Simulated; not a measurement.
# BH₄ (doublet): wave-function methods side by side at distance B1–H4 along a hydrogen transfer = 1.194 Å, 6-31G

Aim: climb from Hartree-Fock through coupled cluster and multireference methods for BH₄ (doublet) at one geometry and basis, and see what each rung misses.

The runs use an electronic-structure code, Gaussian basis; 6-31G, core rule «outside noble gas», up to 1 orbitals frozen.

To be run: UHF; CCSD(T) on ROHF; CCSD(T) on UHF; BCCD(T) on ROHF; CISD; CCSDT(Q) on ROHF; CCSDT(Q) on UHF; CISDTQ; CCSDTQ on ROHF; CCSDTQ on UHF; CASSCF and MRCISD+Q, 3 electrons in 3 orbitals; CASSCF and NEVPT2, 3 electrons in 3 orbitals; CASSCF and MRCISD+Q, 7 electrons in 8 orbitals; CASSCF and NEVPT2, 7 electrons in 8 orbitals.

10 further runs of the same task are left out: 1 that didn't finish, 9 set aside as unsound or not needed.

**1. The system**

The geometry derives from fragments relaxed apart (PBE0/def2-TZVP) and kept rigid, so it is no stationary point. A hydrogen atom is moved between rigid fragments.

5 atoms, charge 0, spin multiplicity 2.

Atoms are counted from 1 here; the program's logs count them from 0.

Bond lengths: B1–H2 1.193 Å, B1–H3 1.193 Å, B1–H4 1.193 Å. Angles: H2–B1–H3 120.0°, H2–B1–H4 120.0°, H3–B1–H4 120.0°.

Coordinates:

```
B    -0.16631    0.00000    0.00000
H    -0.76304    1.03357    0.00000
H    -0.76304   -1.03357    0.00000
H     1.02716    0.00000    0.00000
H     2.28269    0.00000    0.00000
```

In the tables R marks a restricted open-shell determinant and U an unrestricted one; 'pair' is the active space of 3 electrons in 3 orbitals; 'valence' is the active space of 7 electrons in 8 orbitals; energies count from the table's Hartree-Fock row.

**2. UHF**

File in.yaml:

```yaml
crystal:
  periodic: [false, false, false]
  atoms:
    - {symbol: B, position_ang: [-0.166306, 0.000000, 0.000000]}
    - {symbol: H, position_ang: [-0.763040, 1.033571, 0.000000]}
    - {symbol: H, position_ang: [-0.763040, -1.033571, 0.000000]}
    - {symbol: H, position_ang: [1.027159, 0.000000, 0.000000]}
    - {symbol: H, position_ang: [2.282694, 0.000000, 0.000000]}
basis:
  gaussian: {orbitals: 6-31G}
magnetization: {spin_polarized: true, initial_magnetization: 1}
hamiltonian: {xc: hf}
output: {orbitals: {seedname: orbitals}}
```

Launch:

```
$ dft run in.yaml --threads 1 --pin off --events-out ev --progress --plain --max-ram 2393MiB
```

Output:

```text
Functional definition: HF
  name "HF"
  cite "Fock, Z. Phys. 61, 126 (1930) doi:10.1007/BF01340294"
  parent pbe
  exchange = exact_x
  correlation = 0
254 factors; integrals over basis functions are off by at most 4.6e-4 eV
mean field evaluation 1: about -729.6455 eV, gradient 8.4e0 eV
mean field evaluation 2: about -729.6406 eV, gradient 8.4e0 eV
mean field evaluation 4: about -730.6813 eV, gradient 1.1e0 eV
mean field evaluation 8: about -730.7092 eV, gradient 8.0e-3 eV
mean field -730.70919887 eV, -26.8530677661 hartree, gradient 1.4e-5 eV, S^2 0.756373; 0 other end points of the search recorded, 0 dependent functions left out
reference -730.70919887 eV, -26.8530677661 hartree; 5, 4 occupied and 12, 13 virtual orbitals, 254 factors
Total energy: -730.70919887 eV, -26.8530677661 hartree
```

Wall time 0.06 s (1 thread of Arm Neoverse V2, shared host).

From the report: ⟨S²⟩ of the determinant 0.756 (pure doublet: 0.75).

**3. CCSD(T) on ROHF**

Changes to in.yaml since step 2:

```diff
@@ -10,4 +10,4 @@
   gaussian: {orbitals: 6-31G}
-magnetization: {spin_polarized: true, initial_magnetization: 1}
-hamiltonian: {xc: hf}
-output: {orbitals: {seedname: orbitals}}
+magnetization: {spin_polarized: false, initial_magnetization: 1}
+correlation: {method: ccsd_t, electrons: outside_noble_gas}
+output: {forces: true}
```

The command is unchanged.

Output:

```text
Functional definition: HF
  name "HF"
  cite "Fock, Z. Phys. 61, 126 (1930) doi:10.1007/BF01340294"
  parent pbe
  exchange = exact_x
  correlation = 0
254 factors; integrals over basis functions are off by at most 4.6e-4 eV
mean field evaluation 1: about -729.6281 eV, gradient 9.8e0 eV
mean field evaluation 2: about -729.6232 eV, gradient 9.8e0 eV
mean field evaluation 4: about -730.6346 eV, gradient 1.0e0 eV
mean field evaluation 8: about -730.6532 eV, gradient 2.9e-5 eV
mean field evaluation 16: about -730.6607 eV, gradient 4.7e-2 eV
mean field evaluation 32: about -726.5746 eV, gradient 9.2e-5 eV
mean field -730.65323899 eV, -26.8510112783 hartree, gradient 1.6e-6 eV, S^2 0.750000; 1 other end points of the search recorded, 0 dependent functions left out
1 core orbitals not correlated: weight in the atoms' cores, before any rotation towards them, 1.000 or more for the frozen orbitals, at most 0.000 for the correlated occupied ones
reference -730.65323899 eV, -26.8510112783 hartree; 4, 3 occupied and 12, 13 virtual orbitals, 254 factors
second order -1.55712347 eV of doubles, -0.03078340 eV of singles
cycle   1  -1.93585070 eV  change   -3.5e-1 eV  update   4.2e-2
cycle   2  -2.07378208 eV  change   -1.4e-1 eV  update   1.7e-2
cycle   3  -2.08252001 eV  change   -8.7e-3 eV  update   5.6e-3
cycle   4  -2.08365104 eV  change   -1.1e-3 eV  update   1.9e-3
cycle   5  -2.08342462 eV  change    2.3e-4 eV  update   4.4e-4
cycle   6  -2.08346671 eV  change   -4.2e-5 eV  update   1.4e-4
cycle   7  -2.08350838 eV  change   -4.2e-5 eV  update   4.3e-5
cycle   8  -2.08350481 eV  change    3.6e-6 eV  update   1.4e-5
cycle   9  -2.08350343 eV  change    1.4e-6 eV  update   4.7e-6
cycle  10  -2.08350524 eV  change   -1.8e-6 eV  update   1.6e-6
perturbative correction -0.02507989 eV, -0.0009216691 hartree
the calculation of the forces begins
Total energy: -732.76182412 eV, -26.9285003527 hartree
Atom 0 at    -0.166306     0.000000     0.000000 Å, force    -0.975957     0.000000    -0.000000 eV/Å
Atom 1 at    -0.763040     1.033571     0.000000 Å, force    -0.106975     0.251127     0.000000 eV/Å
Atom 2 at    -0.763040    -1.033571     0.000000 Å, force    -0.106975    -0.251127     0.000000 eV/Å
Atom 3 at     1.027159     0.000000     0.000000 Å, force     0.029974    -0.000000    -0.000000 eV/Å
Atom 4 at     2.282694     0.000000     0.000000 Å, force     1.159932    -0.000000    -0.000000 eV/Å
Dipole moment:    -0.107963    -0.000000     0.000000 e Å
```

Wall time 0.3 s (1 thread of Arm Neoverse V2, shared host).

From the report: correlation -2.1086 eV; T1 0.016; largest double amplitude 0.05.

**4. CCSD(T) on UHF**

Changes to in.yaml since step 3:

```diff
@@ -10,3 +10,3 @@
   gaussian: {orbitals: 6-31G}
-magnetization: {spin_polarized: false, initial_magnetization: 1}
+magnetization: {spin_polarized: true, initial_magnetization: 1}
 correlation: {method: ccsd_t, electrons: outside_noble_gas}
```

Same command.

Output:

```text
Functional definition: HF
  name "HF"
  cite "Fock, Z. Phys. 61, 126 (1930) doi:10.1007/BF01340294"
  parent pbe
  exchange = exact_x
  correlation = 0
254 factors; integrals over basis functions are off by at most 4.6e-4 eV
mean field evaluation 1: about -729.6455 eV, gradient 8.4e0 eV
mean field evaluation 2: about -729.6406 eV, gradient 8.4e0 eV
mean field evaluation 4: about -730.6813 eV, gradient 1.1e0 eV
mean field evaluation 8: about -730.7092 eV, gradient 8.0e-3 eV
mean field evaluation 16: about -730.7126 eV, gradient 4.1e-1 eV
mean field evaluation 32: about -726.6746 eV, gradient 3.2e-1 eV
mean field -730.70919887 eV, -26.8530677661 hartree, gradient 2.6e-6 eV, S^2 0.756373; 1 other end points of the search recorded, 0 dependent functions left out
1 core orbitals not correlated: weight in the atoms' cores, before any rotation towards them, 1.000 or more for the frozen orbitals, at most 0.000 for the correlated occupied ones
reference -730.70919887 eV, -26.8530677661 hartree; 4, 3 occupied and 12, 13 virtual orbitals, 254 factors
second order -1.54120454 eV of doubles, -0.00000000 eV of singles
cycle   1  -1.88345648 eV  change   -3.4e-1 eV  update   4.0e-2
cycle   2  -2.01860514 eV  change   -1.4e-1 eV  update   1.5e-2
cycle   3  -2.02665034 eV  change   -8.0e-3 eV  update   4.6e-3
cycle   4  -2.02805039 eV  change   -1.4e-3 eV  update   1.7e-3
cycle   5  -2.02790149 eV  change    1.5e-4 eV  update   4.7e-4
cycle   6  -2.02798788 eV  change   -8.6e-5 eV  update   1.4e-4
cycle   7  -2.02800868 eV  change   -2.1e-5 eV  update   3.2e-5
cycle   8  -2.02799664 eV  change    1.2e-5 eV  update   7.6e-6
cycle   9  -2.02800002 eV  change   -3.4e-6 eV  update   2.2e-6
perturbative correction -0.02466331 eV, -0.0009063598 hartree
the calculation of the forces begins
Total energy: -732.76186220 eV, -26.9285017519 hartree
Atom 0 at    -0.166306     0.000000     0.000000 Å, force    -0.976194    -0.000000    -0.000000 eV/Å
Atom 1 at    -0.763040     1.033571     0.000000 Å, force    -0.106943     0.251087    -0.000000 eV/Å
Atom 2 at    -0.763040    -1.033571     0.000000 Å, force    -0.106943    -0.251087    -0.000000 eV/Å
Atom 3 at     1.027159     0.000000     0.000000 Å, force     0.030265    -0.000000     0.000000 eV/Å
Atom 4 at     2.282694     0.000000     0.000000 Å, force     1.159815     0.000000     0.000000 eV/Å
Dipole moment:    -0.107978     0.000000     0.000000 e Å
```

Wall time 0.27 s (1 thread of Arm Neoverse V2, shared host).

From the report: ⟨S²⟩ of the determinant 0.756 (pure doublet: 0.75); correlation -2.0527 eV; T1 0.007; largest double amplitude 0.05.

**5. BCCD(T) on ROHF**

Changes to in.yaml since step 4:

```diff
@@ -10,4 +10,3 @@
   gaussian: {orbitals: 6-31G}
-magnetization: {spin_polarized: true, initial_magnetization: 1}
-correlation: {method: ccsd_t, electrons: outside_noble_gas}
-output: {forces: true}
+magnetization: {spin_polarized: false, initial_magnetization: 1}
+correlation: {method: bccd_t, electrons: outside_noble_gas}
```

The command is unchanged.

Output:

```text
Functional definition: HF
  name "HF"
  cite "Fock, Z. Phys. 61, 126 (1930) doi:10.1007/BF01340294"
  parent pbe
  exchange = exact_x
  correlation = 0
254 factors; integrals over basis functions are off by at most 4.6e-4 eV
mean field evaluation 1: about -729.6281 eV, gradient 9.8e0 eV
mean field evaluation 2: about -729.6232 eV, gradient 9.8e0 eV
mean field evaluation 4: about -730.6346 eV, gradient 1.0e0 eV
mean field evaluation 8: about -730.6532 eV, gradient 2.9e-5 eV
mean field evaluation 16: about -730.6607 eV, gradient 4.7e-2 eV
mean field evaluation 32: about -726.5746 eV, gradient 9.2e-5 eV
mean field -730.65323899 eV, -26.8510112783 hartree, gradient 1.6e-6 eV, S^2 0.750000; 1 other end points of the search recorded, 0 dependent functions left out
1 core orbitals not correlated: weight in the atoms' cores, before any rotation towards them, 1.000 or more for the frozen orbitals, at most 0.000 for the correlated occupied ones
reference -730.65323899 eV, -26.8510112783 hartree; 4, 3 occupied and 12, 13 virtual orbitals, 254 factors
second order -1.55712347 eV of doubles, -0.03078340 eV of singles
cycle   1  -1.94258857 eV  change   -3.5e-1 eV  update   4.2e-2
cycle   2  -2.07722686 eV  change   -1.3e-1 eV  update   1.7e-2
cycle   3  -2.08397455 eV  change   -6.7e-3 eV  update   6.0e-3
cycle   4  -2.08381834 eV  change    1.6e-4 eV  update   2.0e-3
cycle   5  -2.08336952 eV  change    4.5e-4 eV  update   4.5e-4
cycle   6  -2.08338493 eV  change   -1.5e-5 eV  update   1.5e-4
cycle   7  -2.08342223 eV  change   -3.7e-5 eV  update   4.1e-5
cycle   8  -2.08342299 eV  change   -7.6e-7 eV  update   1.4e-5
cycle   9  -2.08342282 eV  change    1.7e-7 eV  update   4.7e-6
perturbative correction -0.02516114 eV, -0.0009246548 hartree
Total energy: -732.76182295 eV, -26.9285003095 hartree
```

It took 0.3 s on 1 thread of Arm Neoverse V2, shared host.

From the report: correlation -2.1086 eV; largest double amplitude 0.05.

**6. CISD**

Changes to in.yaml since step 5:

```diff
@@ -11,2 +11,2 @@
 magnetization: {spin_polarized: false, initial_magnetization: 1}
-correlation: {method: bccd_t, electrons: outside_noble_gas}
+correlation: {active_space: {ras: {orbitals: [3, 1, 12], electrons: 7, max_holes: 2, max_particles: 2}, fixed_orbitals: true}}
```

Launched as before.

Output:

```text
Functional definition: HF
  name "HF"
  cite "Fock, Z. Phys. 61, 126 (1930) doi:10.1007/BF01340294"
  parent pbe
  exchange = exact_x
  correlation = 0
254 factors; integrals over basis functions are off by at most 4.6e-4 eV
mean field evaluation 1: about -729.6281 eV, gradient 9.8e0 eV
mean field evaluation 2: about -729.6232 eV, gradient 9.8e0 eV
mean field evaluation 4: about -730.6346 eV, gradient 1.0e0 eV
mean field evaluation 8: about -730.6532 eV, gradient 2.9e-5 eV
mean field -730.65323899 eV, -26.8510112783 hartree, gradient 1.6e-6 eV, S^2 0.750000; 0 other end points of the search recorded, 0 dependent functions left out
reference -730.65323899 eV, -26.8510112783 hartree; 5, 4 occupied and 12, 13 virtual orbitals, 254 factors
state -732.68510258 eV, -26.9256808879 hartree
Total energy: -732.68510258 eV, -26.9256808879 hartree
```

Run time: 0.27 s. Hardware: 1 thread of Arm Neoverse V2, shared host.

From the report: 1,325 determinants.

**7. CCSDT(Q) on ROHF**

Changes to in.yaml since step 6:

```diff
@@ -11,2 +11,2 @@
 magnetization: {spin_polarized: false, initial_magnetization: 1}
-correlation: {active_space: {ras: {orbitals: [3, 1, 12], electrons: 7, max_holes: 2, max_particles: 2}, fixed_orbitals: true}}
+correlation: {method: ccsdt_q, electrons: outside_noble_gas}
```

Same command.

Output:

```text
Functional definition: HF
  name "HF"
  cite "Fock, Z. Phys. 61, 126 (1930) doi:10.1007/BF01340294"
  parent pbe
  exchange = exact_x
  correlation = 0
382 factors; integrals over basis functions are off by at most 2.0e-7 eV
mean field evaluation 1: about -729.6281 eV, gradient 9.8e0 eV
mean field evaluation 2: about -729.6232 eV, gradient 9.8e0 eV
mean field evaluation 4: about -730.6346 eV, gradient 1.0e0 eV
mean field evaluation 8: about -730.6533 eV, gradient 2.9e-5 eV
mean field evaluation 16: about -730.6607 eV, gradient 4.7e-2 eV
mean field evaluation 32: about -726.5747 eV, gradient 6.6e-4 eV
mean field -730.65326162 eV, -26.8510121100 hartree, gradient 1.6e-6 eV, S^2 0.750000; 1 other end points of the search recorded, 0 dependent functions left out
1 core orbitals not correlated: weight in the atoms' cores, before any rotation towards them, 1.000 or more for the frozen orbitals, at most 0.000 for the correlated occupied ones
reference -730.65326162 eV, -26.8510121100 hartree; 4, 3 occupied and 12, 13 virtual orbitals, 382 factors
second order -1.55714832 eV of doubles, -0.03078321 eV of singles
cycle   1  -1.93586026 eV  change   -3.5e-1 eV  update   4.3e-2
cycle   2  -2.10398599 eV  change   -1.7e-1 eV  update   1.8e-2
cycle   3  -2.11673831 eV  change   -1.3e-2 eV  update   6.1e-3
cycle   4  -2.11686808 eV  change   -1.3e-4 eV  update   2.0e-3
cycle   5  -2.11660659 eV  change    2.6e-4 eV  update   6.8e-4
cycle   6  -2.11671764 eV  change   -1.1e-4 eV  update   2.4e-4
cycle   7  -2.11677172 eV  change   -5.4e-5 eV  update   7.1e-5
cycle   8  -2.11675041 eV  change    2.1e-5 eV  update   2.6e-5
cycle   9  -2.11674995 eV  change    4.6e-7 eV  update   7.4e-6
cycle  10  -2.11675179 eV  change   -1.8e-6 eV  update   3.2e-6
cycle  11  -2.11675215 eV  change   -3.6e-7 eV  update   1.4e-6
cycle  12  -2.11675226 eV  change   -1.0e-7 eV  update   6.2e-7
perturbative correction -0.00052591 eV, -0.0000193268 hartree
Total energy: -732.77053979 eV, -26.9288206475 hartree
```

It took 1.7 s on 1 thread of Arm Neoverse V2, shared host.

From the report: correlation -2.1173 eV; T1 0.016; largest double amplitude 0.05.

**8. CCSDT(Q) on UHF**

Changes to in.yaml since step 7:

```diff
@@ -10,3 +10,3 @@
   gaussian: {orbitals: 6-31G}
-magnetization: {spin_polarized: false, initial_magnetization: 1}
+magnetization: {spin_polarized: true, initial_magnetization: 1}
 correlation: {method: ccsdt_q, electrons: outside_noble_gas}
```

Launched as before.

Output:

```text
Functional definition: HF
  name "HF"
  cite "Fock, Z. Phys. 61, 126 (1930) doi:10.1007/BF01340294"
  parent pbe
  exchange = exact_x
  correlation = 0
382 factors; integrals over basis functions are off by at most 2.0e-7 eV
mean field evaluation 1: about -729.6455 eV, gradient 8.4e0 eV
mean field evaluation 2: about -729.6406 eV, gradient 8.4e0 eV
mean field evaluation 4: about -730.6813 eV, gradient 1.1e0 eV
mean field evaluation 8: about -730.7092 eV, gradient 8.0e-3 eV
mean field evaluation 16: about -730.7126 eV, gradient 4.1e-1 eV
mean field evaluation 32: about -726.6674 eV, gradient 5.2e-1 eV
mean field -730.70922062 eV, -26.8530685655 hartree, gradient 2.6e-6 eV, S^2 0.756373; 1 other end points of the search recorded, 0 dependent functions left out
1 core orbitals not correlated: weight in the atoms' cores, before any rotation towards them, 1.000 or more for the frozen orbitals, at most 0.000 for the correlated occupied ones
reference -730.70922062 eV, -26.8530685655 hartree; 4, 3 occupied and 12, 13 virtual orbitals, 382 factors
second order -1.54122930 eV of doubles, -0.00000000 eV of singles
cycle   1  -1.88346645 eV  change   -3.4e-1 eV  update   4.2e-2
cycle   2  -2.04783634 eV  change   -1.6e-1 eV  update   1.7e-2
cycle   3  -2.06010325 eV  change   -1.2e-2 eV  update   5.2e-3
cycle   4  -2.06072984 eV  change   -6.3e-4 eV  update   1.9e-3
cycle   5  -2.06064515 eV  change    8.5e-5 eV  update   6.8e-4
cycle   6  -2.06080914 eV  change   -1.6e-4 eV  update   2.4e-4
cycle   7  -2.06083883 eV  change   -3.0e-5 eV  update   6.8e-5
cycle   8  -2.06082225 eV  change    1.7e-5 eV  update   2.8e-5
cycle   9  -2.06081593 eV  change    6.3e-6 eV  update   8.6e-6
cycle  10  -2.06081784 eV  change   -1.9e-6 eV  update   3.4e-6
cycle  11  -2.06081811 eV  change   -2.7e-7 eV  update   1.3e-6
cycle  12  -2.06081810 eV  change    7.9e-9 eV  update   5.7e-7
perturbative correction -0.00051591 eV, -0.0000189595 hartree
Total energy: -732.77055464 eV, -26.9288211934 hartree
```

It took 1.5 s on 1 thread of Arm Neoverse V2, shared host.

From the report: ⟨S²⟩ of the determinant 0.756 (pure doublet: 0.75); correlation -2.0613 eV; T1 0.008; largest double amplitude 0.05.

**9. CISDTQ**

Changes to in.yaml since step 8:

```diff
@@ -10,3 +10,3 @@
   gaussian: {orbitals: 6-31G}
-magnetization: {spin_polarized: true, initial_magnetization: 1}
-correlation: {method: ccsdt_q, electrons: outside_noble_gas}
+magnetization: {spin_polarized: false, initial_magnetization: 1}
+correlation: {active_space: {ras: {orbitals: [3, 1, 12], electrons: 7, max_holes: 4, max_particles: 4}, fixed_orbitals: true}}
```

Same command.

Output:

```text
Functional definition: HF
  name "HF"
  cite "Fock, Z. Phys. 61, 126 (1930) doi:10.1007/BF01340294"
  parent pbe
  exchange = exact_x
  correlation = 0
254 factors; integrals over basis functions are off by at most 4.6e-4 eV
mean field evaluation 1: about -729.6281 eV, gradient 9.8e0 eV
mean field evaluation 2: about -729.6232 eV, gradient 9.8e0 eV
mean field evaluation 4: about -730.6346 eV, gradient 1.0e0 eV
mean field evaluation 8: about -730.6532 eV, gradient 2.9e-5 eV
mean field -730.65323899 eV, -26.8510112783 hartree, gradient 1.6e-6 eV, S^2 0.750000; 0 other end points of the search recorded, 0 dependent functions left out
reference -730.65323899 eV, -26.8510112783 hartree; 5, 4 occupied and 12, 13 virtual orbitals, 254 factors
state -732.76957604 eV, -26.9287852305 hartree
Total energy: -732.76957604 eV, -26.9287852305 hartree
```

Wall time 0.81 s (1 thread of Arm Neoverse V2, shared host).

From the report: 61,465 determinants.

**10. CCSDTQ on ROHF**

Changes to in.yaml since step 9:

```diff
@@ -11,2 +11,2 @@
 magnetization: {spin_polarized: false, initial_magnetization: 1}
-correlation: {active_space: {ras: {orbitals: [3, 1, 12], electrons: 7, max_holes: 4, max_particles: 4}, fixed_orbitals: true}}
+correlation: {method: ccsdtq, electrons: outside_noble_gas}
```

Same command.

Output:

```text
Functional definition: HF
  name "HF"
  cite "Fock, Z. Phys. 61, 126 (1930) doi:10.1007/BF01340294"
  parent pbe
  exchange = exact_x
  correlation = 0
382 factors; integrals over basis functions are off by at most 2.0e-7 eV
mean field evaluation 1: about -729.6281 eV, gradient 9.8e0 eV
mean field evaluation 2: about -729.6232 eV, gradient 9.8e0 eV
mean field evaluation 4: about -730.6346 eV, gradient 1.0e0 eV
mean field evaluation 8: about -730.6533 eV, gradient 2.9e-5 eV
mean field evaluation 16: about -730.6607 eV, gradient 4.7e-2 eV
mean field evaluation 32: about -726.5747 eV, gradient 6.6e-4 eV
mean field -730.65326162 eV, -26.8510121100 hartree, gradient 1.6e-6 eV, S^2 0.750000; 1 other end points of the search recorded, 0 dependent functions left out
1 core orbitals not correlated: weight in the atoms' cores, before any rotation towards them, 1.000 or more for the frozen orbitals, at most 0.000 for the correlated occupied ones
reference -730.65326162 eV, -26.8510121100 hartree; 4, 3 occupied and 12, 13 virtual orbitals, 382 factors
second order -1.55714832 eV of doubles, -0.03078321 eV of singles
cycle   1  -1.93586026 eV  change   -3.5e-1 eV  update   4.3e-2
cycle   2  -2.10561238 eV  change   -1.7e-1 eV  update   1.8e-2
cycle   3  -2.11600280 eV  change   -1.0e-2 eV  update   6.1e-3
cycle   4  -2.11771267 eV  change   -1.7e-3 eV  update   2.0e-3
cycle   5  -2.11740138 eV  change    3.1e-4 eV  update   7.6e-4
cycle   6  -2.11730974 eV  change    9.2e-5 eV  update   2.6e-4
cycle   7  -2.11742552 eV  change   -1.2e-4 eV  update   9.2e-5
cycle   8  -2.11740930 eV  change    1.6e-5 eV  update   3.7e-5
cycle   9  -2.11740631 eV  change    3.0e-6 eV  update   1.3e-5
cycle  10  -2.11741104 eV  change   -4.7e-6 eV  update   6.5e-6
cycle  11  -2.11741208 eV  change   -1.0e-6 eV  update   3.2e-6
cycle  12  -2.11741195 eV  change    1.2e-7 eV  update   1.2e-6
cycle  13  -2.11741125 eV  change    7.0e-7 eV  update   6.2e-7
Total energy: -732.77067288 eV, -26.9288255384 hartree
```

It took 8.5 s on 1 thread of Arm Neoverse V2, shared host.

From the report: correlation -2.1174 eV; T1 0.016; largest double amplitude 0.05.

(Continued in part 2 of 2.)
